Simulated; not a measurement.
With DFT-r²SCAN with PAW potentials, Sr in the fcc (Cu type) structure (Fm-3m) relaxes to a = 6.099 Å. Sr has 12 nearest neighbours from 4.31 Å (cuboctahedral).

Electronic character: metallic (no gap).

Measured, for comparison: a (Å) 6.045 [static lattice; 0 K; as given in Gábor I. Csonka, John P. Perdew, Adrienn Ruzsinszky et al., Physical Review B (2009), arXiv:0903.4037] against 6.099. The calculation is for a static lattice.

Symmetry was held in the r²SCAN relaxation. Scalar-relativistic: spin–orbit coupling is off unless named, which matters more the heavier the elements.

Potentials: the later of the program's two PAW sets.
